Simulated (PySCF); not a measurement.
# A workflow on C2H6O (dimethyl ether)

Wanted: a transition-state search (HF/ANO-R1), then the harmonic vibrations, then the intrinsic reaction coordinate (HF/ANO-R1), then a single-point energy (HF/ANO-R1), then the energy (PBE0-2/DZVP2), then a single-point energy of C2H6O (dimethyl ether). The job is set up through a Python script.

The results are computed with PySCF 2.14.0.

**The experiment to reproduce.**

NIST CCCBDB quotes, for the gas: dipole moment 1.3 D.

The results are compared with them further down.

## 1. The molecule

The species is C2H6O (9 atoms), meant as a singlet with charge 0. As SMILES, `COC`. The run starts from this shape.

Bond lengths: C1–O2 1.399 Å, O2–C3 1.399 Å, C1–H4 1.100 Å, C1–H5 1.090 Å, C1–H6 1.100 Å, C3–H8 1.090 Å, C3–H9 1.100 Å. Angles: C1–O2–C3 112.1°, O2–C1–H4 111.6°, O2–C1–H5 107.7°, O2–C1–H6 111.6°, O2–C3–H8 107.7°, O2–C3–H9 111.6°, H4–C1–H5 108.9°, H4–C1–H6 108.2°, H5–C1–H6 108.9°, H8–C3–H9 108.9°. A long bond or contact: C3–H7 1.320 Å.

## 2. A transition-state search at HF/ANO-R1 (sfX2C, density fitting with aug-cc-pvtz-jkfit) (run 1)

File mol.xyz:

```xyz
9
C2H6O
C     -0.413190     0.872670    -0.645330
O      0.563380    -0.127830    -0.595980
C      0.479050    -0.887610     0.575660
H     -1.427650     0.449000    -0.618190
H     -0.283130     1.417120    -1.580990
H     -0.312930     1.577090     0.193180
H     -0.516227    -0.821594    -0.288371
H      1.266920    -1.640470     0.540090
H      0.621040    -0.265980     1.471640
```

File input.py:

```python
from pyscf import gto
from pyscf.geomopt.geometric_solver import kernel as optimise

mol = gto.M(
    atom='mol.xyz',
    verbose=3,
    charge=0,
    max_memory=1860,
    basis='ano-r1',
)

mf = mol.RHF()
mf = mf.sfx2c1e()
mf = mf.density_fit(auxbasis='aug-cc-pvtz-jkfit')
converged, mol_eq = optimise(mf, maxsteps=60, transition=True, hessian=True)
print('converged:', converged)
print(mol_eq.tostring())

mf.reset(mol_eq)
mol = mol_eq
mf.kernel()
e_final = mf.e_tot
print('E = %.10f Eh' % e_final)
```

Run with:

```sh
$ OMP_NUM_THREADS=1 python input.py
```

Log:

```text
converged SCF energy = -154.030933453423

[... 70 lines left out ...]
converged SCF energy = -154.030933453451
[... 20 lines left out ...]
Zero-point vibrational energy:                                   49.2951 kcal/mol
[... 42 lines left out ...]
converged SCF energy = -154.028972435892
[... 87 lines left out ...]
converged SCF energy = -154.032764966282
[... 87 lines left out ...]
converged SCF energy = -154.043192248719
[... 87 lines left out ...]
converged SCF energy = -154.0451977279
[... 87 lines left out ...]
converged SCF energy = -154.045540496703
[... 78 lines left out ...]
Converged! =D
[... 1 line left out ...]
converged: True
C          -0.39616106        0.98935706       -0.63067052
O           0.40520541       -0.15479535       -0.76043479
C           0.38296752       -1.17044630        0.65336960
[... 5 lines of this table left out ...]
H           0.11228071       -0.46520335        1.42709725
converged SCF energy = -154.045541410629
E = -154.0455414106 Eh
```

It took 8.7 min on 1 thread of Intel Xeon at 2.50GHz (Skylake/Cascade Lake), shared host; peak memory 0.62 GiB.

Steps, from the record of the run:

```tsv
step	energy from the first frame kept (eV)	largest force (eV/Å)
0	0.0000	7.0837
1	0.0221	6.7932
2	0.0534	6.3010
3	0.0859	5.4854
4	0.0956	4.2371
5	0.0506	3.1545
6	-0.0498	2.2648
7	-0.1684	1.5379
8	-0.2575	0.9612
9	-0.3045	0.5710
10	-0.3336	0.3429
11	-0.3545	0.2256
12	-0.3700	0.1609
13	-0.3808	0.0947
14	-0.3882	0.1228
15	-0.3930	0.1122
16	-0.3962	0.0651
17	-0.3974	0.0199
18	-0.3975	0.0142
19	-0.3975	0.0085
20	-0.3975	0.0037
21	-0.3975	0.0014
```

After the run. Bond lengths: C1–O2 1.403 Å, C1–H4 1.088 Å, C1–H5 1.084 Å, C1–H6 1.085 Å, O2–H7 1.097 Å, C3–H8 1.080 Å, C3–H9 1.081 Å. Angles: C1–O2–H7 112.4°, O2–C1–H4 111.1°, O2–C1–H5 108.7°, O2–C1–H6 109.7°, H4–C1–H5 108.9°, H4–C1–H6 108.9°, H5–C1–H6 109.5°, H8–C3–H9 111.2°.

## 3. The harmonic vibrations at HF/ANO-R1 (sfX2C, density fitting with aug-cc-pvtz-jkfit) (run 2)

File input.xyz:

```xyz
9
C2H6O
C     -0.524372     1.070456    -0.367883
O      0.276994    -0.073696    -0.497647
C      0.254757    -1.089347     0.916158
H     -1.493629     0.823559     0.059399
H     -0.673045     1.504543    -1.350147
H     -0.030050     1.791905     0.275126
H     -0.274154    -0.996350    -0.277863
H      1.302739    -1.344653     0.969648
H     -0.015930    -0.384104     1.689885
```

File job.py:

```python
# COC
import numpy
from pyscf import gto, scf, symm
from pyscf.hessian import thermo

molecule = gto.M(
    atom='input.xyz',
    verbose=3,
    spin=0,
    basis='ano-r1',
    charge=0,
    max_memory=1860,
)

mf = scf.RHF(molecule)
mf = mf.x2c()
mf = mf.density_fit(auxbasis='aug-cc-pvtz-jkfit')
mf.kernel()

etot = mf.e_tot
print('E = %.10f Eh' % etot)
hess = mf.Hessian().kernel()
modes = thermo.harmonic_analysis(molecule, hess)
print('frequencies (1/cm)', numpy.round(modes['freq_wavenumber'], 1))
symm.geom.TOLERANCE = 1e-3  # for the symmetry number
th = thermo.thermo(mf, modes['freq_au'], 800, 101325)
thermo.dump_thermo(molecule, th)
```

Run with:

```sh
$ OMP_NUM_THREADS=1 python job.py
```

Log:

```text
converged SCF energy = -154.045541410771
E = -154.0455414108 Eh
frequencies (1/cm) [   0. +1656.2j  202.4   +0.j   317.    +0.j   337.1   +0.j
  515.6   +0.j  1071.1   +0.j  1179.    +0.j  1237.2   +0.j
 1257.9   +0.j  1307.3   +0.j  1453.8   +0.j  1518.8   +0.j
 1600.7   +0.j  1617.5   +0.j  1623.2   +0.j  2535.9   +0.j
 3185.8   +0.j  3260.4   +0.j  3277.9   +0.j  3284.1   +0.j
 3377.2   +0.j ]
temperature 800.0000 [K]
pressure 101325.00 [Pa]
Rotational constants [GHz] 37.26042 8.73437 7.69029
Symmetry number 1
Zero-point energy (ZPE) 0.07782 [Eh]   204321.193 [J/mol]
                           tot       elec      trans        rot        vib
Entropy [J/mol/K]       362.743      0.000    177.030    105.941     79.771
Cv [J/mol/K]            113.715      0.000     12.472     12.472     88.771
Cp [J/mol/K]            122.029      0.000     20.786     12.472     88.771
Internal energy [J/mol]                      9977.352   9977.352 239808.952
Internal energy [Eh]   -153.94660  -154.04554
Enthalpy [J/mol]                            16628.920   9977.352 239808.952
Enthalpy [Eh]          -153.94407
Gibbs free energy [J/mol]                  -124995.388 -74775.408 175991.897
Gibbs free energy [Eh] -154.05460
```

It took 4.7 min on 1 thread of Intel Xeon at 2.50GHz (Skylake/Cascade Lake), shared host; peak memory 0.6 GiB.

## 4. The intrinsic reaction coordinate at HF/ANO-R1 (sfX2C, density fitting with aug-cc-pvtz-jkfit, path step 0.2 bohr*amu^0.5) (run 3)

File geometry.xyz:

```xyz
9
C2H6O
C     -0.396161     0.989357    -0.630671
O      0.405205    -0.154795    -0.760435
C      0.382968    -1.170446     0.653370
H     -1.365418     0.742460    -0.203389
H     -0.544834     1.423444    -1.612935
H      0.098161     1.710806     0.012338
H     -0.145943    -1.077449    -0.540651
H      1.430950    -1.425752     0.706860
H      0.112281    -0.465203     1.427097
```

File calc.py:

```python
import numpy
from pyscf import gto, scf
from pyscf.hessian import thermo

mol = gto.M(
    atom='geometry.xyz',
    verbose=3,
    basis='ano-r1',
    spin=0,
    max_memory=1860,
    charge=0,
)

myscf = scf.RHF(mol)
myscf = myscf.sfx2c1e()
myscf = myscf.density_fit(auxbasis='aug-cc-pvtz-jkfit')
myscf.kernel()
modes = thermo.harmonic_analysis(mol, myscf.Hessian().kernel())
print('lowest modes (1/cm)', numpy.round(modes['freq_wavenumber'][:3], 1))
w = numpy.sqrt(mol.atom_mass_list(isotope_avg=True))[:, None]
mode = modes['norm_mode'][0] * w
mode /= numpy.linalg.norm(mode)
scanner = myscf.nuc_grad_method().as_scanner()
x_ts, e_ts, ds = mol.atom_coords() * w, myscf.e_tot, 0.2  # mass-weighted, bohr amu^1/2
path = []
for sign in (1, -1):
    x, e_old = x_ts + sign * ds * mode, e_ts
    for k in range(1, 13):
        e, g = scanner(mol.set_geom_(x / w, unit='bohr', inplace=False))
        if e > e_old:
            break
        path.append((sign * k * ds, e, x / w, g))
        d1 = -g / w / numpy.linalg.norm(g / w)
        g2 = scanner(mol.set_geom_((x + 0.5 * ds * d1) / w, unit='bohr', inplace=False))[1] / w  # midpoint rule
        x, e_old = x - ds * g2 / numpy.linalg.norm(g2), e
path.sort(key=lambda p: p[0])
print('s (bohr amu^1/2)   E - E(TS) (kcal/mol)')
for s, e, x, g in path:
    print('%7.2f %10.3f' % (s, (e - e_ts) * 627.5095))
for s, e, x, g in (path[0], path[-1]):
    print('end at s = %.2f' % s)
    print(mol.set_geom_(x, unit='bohr', inplace=False).tostring())
```

Run with:

```sh
$ OMP_NUM_THREADS=1 python calc.py
```

Log:

```text
converged SCF energy = -154.045541410759
lowest modes (1/cm) [  0. +1656.2j 202.4   +0.j  317.    +0.j ]

WARN: Mole.unit (angstrom) is changed to bohr

converged SCF energy = -154.047069235103
--------------- DFsfX2C1eRHF_Scanner gradients ---------------
         x                y                z
0 C     0.0016137328    -0.0018769953     0.0014330115
1 O    -0.0000935044    -0.0028341713     0.0031426128
2 C    -0.0012341072     0.0103159110    -0.0163824717
[... 5 lines of this table left out ...]
8 H    -0.0020513546    -0.0016737057     0.0000381483
----------------------------------------------

WARN: Mole.unit (angstrom) is changed to bohr

[... 34 lines left out ...]
WARN: Mole.unit (angstrom) is changed to bohr
[... 37 lines left out ...]
converged SCF energy = -154.05599134994
[... 45 lines left out ...]
WARN: Mole.unit (angstrom) is changed to bohr
[... 37 lines left out ...]
converged SCF energy = -154.109794738681
[... 45 lines left out ...]
WARN: Mole.unit (angstrom) is changed to bohr
[... 37 lines left out ...]
converged SCF energy = -154.158995184804
[... 45 lines left out ...]
WARN: Mole.unit (angstrom) is changed to bohr
[... 37 lines left out ...]
converged SCF energy = -154.187502104754
[... 16 lines left out ...]
WARN: Mole.unit (angstrom) is changed to bohr

C          -0.38688849        0.97934601       -0.62092750
O           0.42508397       -0.15855783       -0.70905475
C           0.37657946       -1.08026550        0.52099656
[... 5 lines of this table left out ...]
H           0.02864975       -0.55649478        1.40629417
end at s = 0.40

WARN: Mole.unit (angstrom) is changed to bohr

C          -0.39800151        0.99141125       -0.63234490
O           0.40147547       -0.15852245       -0.76244123
C           0.38349617       -1.18156538        0.66937662
[... 5 lines of this table left out ...]
H           0.13768445       -0.44361803        1.42653539
```

Run time: 10 min. Hardware: 1 thread of Intel Xeon at 2.50GHz (Skylake/Cascade Lake), shared host; peak memory 0.6 GiB.

Step by step:

```tsv
step	energy from the first frame kept (eV)	largest force (eV/Å)
0	0.0000	3.8278
1	0.1881	4.4930
2	0.4193	5.0523
3	0.6971	5.4781
4	1.0236	5.7440
5	1.3980	5.8260
6	1.8148	5.7045
7	2.2622	5.3636
8	2.7186	4.7814
9	3.1485	3.9108
10	3.4999	2.7014
11	3.7184	1.2640
12	3.7427	0.9975
13	3.7057	2.0905
```

## 5. A single-point energy at HF/ANO-R1 (sfX2C, density fitting with aug-cc-pvtz-jkfit) (run 4)

mol.xyz: that of step 2 with these lines changed.

```diff
@@ -8,3 +8,3 @@
 H     -0.312930     1.577090     0.193180
-H     -0.516227    -0.821594    -0.288371
+H     -0.493490    -1.394000     0.659910
 H      1.266920    -1.640470     0.540090
```

File job.py:

```python
from pyscf import gto

molecule = gto.M(
    atom='mol.xyz',
    max_memory=1860,
    verbose=3,
    charge=0,
    basis='ano-r1',
)

hf = molecule.RHF()
hf = hf.sfx2c1e()
hf = hf.density_fit(auxbasis='aug-cc-pvtz-jkfit')
hf.kernel()

etot = hf.e_tot
print('Final energy', etot)
```

Run with:

```sh
$ OMP_NUM_THREADS=1 python job.py
```

Log:

```text
converged SCF energy = -154.200859389794
Final energy -154.20085938979383
```

Run time: 3.9 s. Hardware: 1 thread of Intel Xeon at 2.50GHz (Skylake/Cascade Lake), shared host; peak memory 0.16 GiB.

## 6. A single-point energy at PBE0-2/DZVP2 (density fitting) (run 5)

geometry.xyz is that of step 4.

File run.py:

```python
from pyscf import gto, dft, mp

mol = gto.M(
    atom='geometry.xyz',
    max_memory=1860,
    basis='dzvp2',
    verbose=4,
)

myscf = dft.RKS(mol)
myscf.xc = '0.793701*HF + 0.206299*PBE, 0.5*PBE'
myscf = myscf.density_fit()
myscf.kernel()

pt = mp.MP2(myscf, frozen=3).run()
e_tot = myscf.e_tot + 0.5 * pt.e_corr
print('PT2 part  %.8f' % (0.5 * pt.e_corr))
print('Final energy', e_tot)
myscf.analyze()
```

Run with:

```sh
$ OMP_NUM_THREADS=1 python run.py
```

Log:

```text
PySCF version 2.14.0

[... 72 lines left out ...]
WARN: Even tempered Gaussians are generated as DF auxbasis for  O C H
[... 47 lines left out ...]
MO #2   energy= -11.0172664444301  occ= 2
[... 9 lines left out ...]
MO #12  energy= -0.450235330553592 occ= 2
[... 9 lines left out ...]
MO #22  energy= 0.34806241205327   occ= 0
[... 9 lines left out ...]
MO #32  energy= 0.931769876845551  occ= 0
[... 9 lines left out ...]
MO #42  energy= 1.40413277530164   occ= 0
[... 9 lines left out ...]
MO #52  energy= 1.86914271345849   occ= 0
[... 9 lines left out ...]
MO #62  energy= 2.4344554277314    occ= 0
[... 9 lines left out ...]
MO #72  energy= 3.0948409345751    occ= 0
[... 84 lines left out ...]
Dipole moment(X, Y, Z, Debye): -0.64809,  1.80674,  0.26402
```

Wall time 13 s (1 thread of Intel Xeon at 2.50GHz (Skylake/Cascade Lake), shared host); peak memory 0.33 GiB.

## 7. The energy at PBE0-2/DZVP2 (density fitting) (run 6)

File start.xyz:

```xyz
9

C     -0.413190     0.872670    -0.645330
O      0.563380    -0.127830    -0.595980
C      0.479050    -0.887610     0.575660
H     -1.427650     0.449000    -0.618190
H     -0.283130     1.417120    -1.580990
H     -0.312930     1.577090     0.193180
H     -0.493490    -1.394000     0.659910
H      1.266920    -1.640470     0.540090
H      0.621040    -0.265980     1.471640
```

File input.py:

```python
from pyscf import gto, dft, mp

mol = gto.Mole()
mol.atom = 'start.xyz'
mol.spin = 0
mol.basis = 'dzvp2'
mol.symmetry = True
mol.max_memory = 1860
mol.verbose = 4
mol.build()

mf = dft.RKS(mol, xc='0.793701*HF + 0.206299*PBE, 0.5*PBE')
mf = mf.density_fit()
mf.kernel()

pt = mp.MP2(mf, frozen=3).run()
e_final = mf.e_tot + 0.5 * pt.e_corr
print('PT2 part  %.8f' % (0.5 * pt.e_corr))
print('E = %.10f Eh' % e_final)
dip = mf.dip_moment()
pop, q = mf.mulliken_pop()
```

Run with:

```sh
$ OMP_NUM_THREADS=1 python input.py
```

Log:

```text
PySCF version 2.14.0

[... 78 lines left out ...]
WARN: Even tempered Gaussians are generated as DF auxbasis for  H C O
[... 22 lines left out ...]
converged SCF energy = -154.498190565454
[... 10 lines left out ...]
Dipole moment(X, Y, Z, Debye): -1.04473,  0.23705,  1.10516
[... 82 lines left out ...]
charge of    8H =      0.09479
```

Run time: 11 s. Hardware: 1 thread of Intel Xeon at 2.50GHz (Skylake/Cascade Lake), shared host; peak memory 0.33 GiB.

## 8. Results

| quantity | value |
| --- | --- |
| run 1, HF/ANO-R1: total energy at the end | -154.04554 Eh |
| run 1, HF/ANO-R1: dipole moment | 1.77 D |
| run 1, HF/ANO-R1: HOMO energy | -9.44 eV |
| run 1, HF/ANO-R1: LUMO energy | 3.19 eV |
| run 1, HF/ANO-R1: HOMO–LUMO gap | 12.64 eV |
| run 2, HF/ANO-R1: lowest harmonic wavenumber | 1656i cm⁻¹ (imaginary) |
| run 2, HF/ANO-R1: highest harmonic wavenumber | 3377 cm⁻¹ |
| run 3, HF/ANO-R1: energy at the saddle point | -154.04554 Eh |
| run 4, HF/ANO-R1: total energy | -154.20086 Eh |
| run 4, HF/ANO-R1: dipole moment | 1.42 D |
| run 4, HF/ANO-R1: HOMO energy | -11.40 eV |
| run 4, HF/ANO-R1: LUMO energy | 3.21 eV |
| run 4, HF/ANO-R1: HOMO–LUMO gap | 14.61 eV |
| run 5, PBE0-2/DZVP2: total energy | -154.60349 Eh |
| run 5, PBE0-2/DZVP2: dipole moment (SCF part) | 1.94 D |
| run 5, PBE0-2/DZVP2: HOMO energy (SCF part's orbitals) | -8.90 eV |
| run 5, PBE0-2/DZVP2: LUMO energy (SCF part's orbitals) | 2.69 eV |
| run 5, PBE0-2/DZVP2: HOMO–LUMO gap (SCF part's orbitals) | 11.58 eV |
| run 6, PBE0-2/DZVP2: total energy | -154.74667 Eh |
| run 6, PBE0-2/DZVP2: dipole moment (SCF part) | 1.54 D |
| run 6, PBE0-2/DZVP2: HOMO energy (SCF part's orbitals) | -10.57 eV |
| run 6, PBE0-2/DZVP2: LUMO energy (SCF part's orbitals) | 4.67 eV |
| run 6, PBE0-2/DZVP2: HOMO–LUMO gap (SCF part's orbitals) | 15.23 eV |

In words: 1 mode is imaginary (lowest 1656i cm⁻¹): a first-order saddle point. Mulliken charges (run 4, HF/ANO-R1) run from -0.35 on O2 to +0.11 on C1. Mulliken charges (run 6, PBE0-2/DZVP2) run from -0.33 on O2 to +0.11 on H5; they depend strongly on the basis. At PBE0-2/DZVP2: The measured dipole moment is 1.30 D (NIST CCCBDB); the computed value is 0.24 D (18 %) too high.
